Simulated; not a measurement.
## BaTiO3: computed property card

BaTiO3:
Space group P4mm (No. 99); a = b = 3.9729 Å, c = 4.1121 Å, α = β = γ = 90.00°

| atom | site | symmetry | x | y | z |
|---|---|---|---|---|---|
| Ba | 1b | 4mm | 0.5000 | 0.5000 | 0.5850 |
| Ti | 1a | 4mm | 0.0000 | 0.0000 | 0.1030 |
| O | 2c | 2mm. | 0.0000 | 0.5000 | 0.0629 |
| O | 1a | 4mm | 0.0000 | 0.0000 | 0.5461 |

Space group P4mm (No. 99); conventional cell a = 3.973 Å, b = 3.973 Å, c = 4.112 Å, α = 90.00°, β = 90.00°, γ = 90.00°.

Method: DFT-r²SCAN with PAW potentials. The cell and atoms are relaxed at this level. Other levels are named where they apply.

Cell and energy:

| Property | Result |
|---|---|
| Volume per atom | 12.98 Å³ |
| Density | 5.97 g/cm³ |
| Formation energy from the elements (no fitted shifts) | -3.38 eV/atom |

Electronic structure:

| Item | Value |
|---|---|
| Band gap | 2.23 eV (indirect) |
| Valence-band maximum | at A |
| Conduction-band minimum | at Γ |
| Smallest direct gap on the standard path | 2.70 eV |
| Electron effective mass | 0.46, 0.46, 8.8 mₑ (principal values) |
| Electron effective mass with spin–orbit coupling | 0.46, 0.46, 8.8 mₑ (principal values) |
| Hole effective mass | 0.84, 0.84, 23 mₑ (principal values) |
| Hole effective mass with spin–orbit coupling | 0.84, 0.84, 23 mₑ (principal values) |
| HSE06 gap on the r²SCAN cell | 3.31 eV |
| Gap with spin–orbit coupling | 2.23 eV |

Mechanics:

| Property | Result |
|---|---|
| Bulk modulus (Birch–Murnaghan fit) | 1110 kbar |
| Pressure derivative B′ | 10.1 |

Dielectric response:

| Quantity | Value |
|---|---|
| Electronic dielectric constant ε∞ (DFPT) | 5.69 (xx = yy), 4.99 (zz) |
| Born charges (a third of the trace) | Ba +2.76, Ti +6.30, O -3.16 to -2.75 e |

Phonons:

| Item | Result |
|---|---|
| Highest zone-centre frequency (without LO–TO term) | 551 cm⁻¹ |
| Zone-centre stability | unstable, softest mode 128i cm⁻¹ |

Charges:

| Item | Result |
|---|---|
| Bader charges | Ba +1.58, Ti +2.29, O -1.30 to -1.26 e |

Measured values beside these (the calculation is for a static lattice, so differences also hold thermal and zero-point effects unless the basis says static lattice):

| quantity | measured | r²SCAN | basis and source |
|---|---|---|---|
| gap (eV) | 3.26 | 2.23 (2.23 with spin–orbit coupling); HSE06 3.31 | optical gap; temperature not stated; as given in Jiangang He, Cesare Franchini, Journal of Physics Condensed Matter (2017), arXiv:1706.08159 |

Symmetry was held in the r²SCAN relaxation. The run is not spin-polarised. The references are the lowest solids computed at this level, not always the standard phases (solids in place of the gases). Scalar-relativistic: spin–orbit coupling is off unless named, which matters more the heavier the elements.

Potentials: the earlier of the program's two PAW sets. The files were generated under PBE; for other functionals the program regenerates the frozen cores, and for LDA and PBEsol the local potential too.
